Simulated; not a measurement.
**CHPSi+ (quartet): inputs that go wrong**

2 inputs are run for CHPSi+ (quartet) as typed; the log has to tell whether the result can be used and what must change.

Computed with an electronic-structure code, Gaussian basis. Level: the settings change from run to run.

26 further runs of the same task are left out: 9 that didn't finish, 17 set aside as unsound or not needed.

### 1 The geometry

The geometry is a PBE0/def2-TZVP stationary point (not a proven minimum) of the parent state, kept for this charge and spin.

4 atoms, charge 1, spin multiplicity 4.

Atoms are counted from 1 here; the program's logs count them from 0.

Bond lengths: C1–P2 1.665 Å, C1–Si3 1.735 Å, P2–H4 1.429 Å. Angles: P2–C1–Si3 173.1°, C1–P2–H4 97.1°.

Coordinates:

```tsv
atom	x (Å)	y (Å)	z (Å)
C1	0.0000	-0.0677	-0.0640
P2	0.0000	0.0846	1.5936
Si3	0.0000	-0.0173	-1.7982
H4	0.0000	-1.3112	1.8986
```

### 2 Input 1

Contents of in.yaml:

```yaml
crystal:
  periodic: [false, false, false]
  atoms:
    - {symbol: C, position_ang: [0.000000, -0.067716, -0.064015]}
    - {symbol: P, position_ang: [0.000000, 0.084627, 1.593591]}
    - {symbol: Si, position_ang: [0.000000, -0.017314, -1.798234]}
    - {symbol: H, position_ang: [0.000000, -1.311212, 1.898587]}
basis:
  gaussian: {orbitals: cc-pVDZ}
total_charge: 1
magnetization: {spin_polarized: false, initial_magnetization: 3}
hamiltonian: {pseudopotentials: {relativity: scalar}}
correlation: {method: fic_mrcisd_q, electrons: valence}
```

The run is started by

```bash
> dft run in.yaml --threads 1 --pin off --events-out ev --progress --plain --max-ram 2393MiB
```

The program printed:

```text
Error: this correlation method needs an active space: name one as the reference
```

It took 0.03 s on 1 thread of Intel Xeon at 2.50GHz, shared host.

Diagnosis: The run was refused. This method needs an active space and has none. To mend it, add an active_space block.

### 3 Input 2

Contents of in.yaml:

```yaml
crystal:
  periodic: [false, false, false]
  atoms:
    - {symbol: C, position_ang: [0.000000, -0.067716, -0.064015]}
    - {symbol: P, position_ang: [0.000000, 0.084627, 1.593591]}
    - {symbol: Si, position_ang: [0.000000, -0.017314, -1.798234]}
    - {symbol: H, position_ang: [0.000000, -1.311212, 1.898587]}
basis:
  gaussian: {orbitals: 6-31G}
total_charge: 1
magnetization: {spin_polarized: false, initial_magnetization: 3}
correlation: {method: sc_nevpt2, electrons: all, active_space: {window: {electrons: 5, orbitals: 5}, states: [{multiplicity: 4, irrep: Sigma, weights: [1]}]}}
```

Launched as before.

The program printed:

```text
Functional definition: HF
  name "HF"
  cite "Fock, Z. Phys. 61, 126 (1930) doi:10.1007/BF01340294"
  parent pbe
  exchange = exact_x
  correlation = 0
the irreps are read with x along [0.000, 1.000, 0.000], y along [0.000, 0.000, 1.000] and z along [1.000, 0.000, 0.000] of the geometry given
776 factors; integrals over basis functions are off by at most 4.8e-8 eV
mean field evaluation 1: about -18159.2666 eV, gradient 3.1e1 eV
mean field evaluation 2: about -18159.2756 eV, gradient 3.1e1 eV
mean field evaluation 4: about -18163.7723 eV, gradient 6.4e0 eV
mean field evaluation 8: about -18164.1908 eV, gradient 1.7e0 eV
mean field evaluation 16: about -18164.8041 eV, gradient 2.0e-2 eV
mean field evaluation 32: about -18164.7836 eV, gradient 5.0e0 eV
mean field evaluation 64: about -18163.9685 eV, gradient 1.6e0 eV
mean field evaluation 96: about -18163.5459 eV, gradient 3.0e0 eV
mean field evaluation 128: about -18164.5142 eV, gradient 1.4e-1 eV
mean field evaluation 160: about -18164.7589 eV, gradient 5.7e0 eV
mean field evaluation 192: about -18164.0050 eV, gradient 8.1e-4 eV
mean field -18165.26544947 eV, -667.5611924089 hartree, gradient 2.0e-6 eV, S^2 3.750000; 15 other end points of the search recorded, 0 dependent functions left out
reference -18165.26544947 eV, -667.5611924089 hartree; 19, 16 occupied and 18, 21 virtual orbitals, 776 factors
Error: the irrep Sigma is not accepted for these orbitals, which take A', A'', or 1 to 2
```

Wall time 11 s (1 thread of Intel Xeon at 2.50GHz, shared host).

**Diagnosis.** The run stopped with an error. The symmetry label isn't in the molecule's group. Cure: name an irrep that the log lists.

### 4 How the runs ended

```tsv
input	level	ended	cause	time
1	'fic_mrcisd_q'/cc-pVDZ	refused	this method needs an active space and has none	0.03 s
2	NEVPT2(5,5)/6-31G	stopped by an error	the symmetry label isn't in the molecule's group	11 s
```

1 refused, 1 stopped by an error.
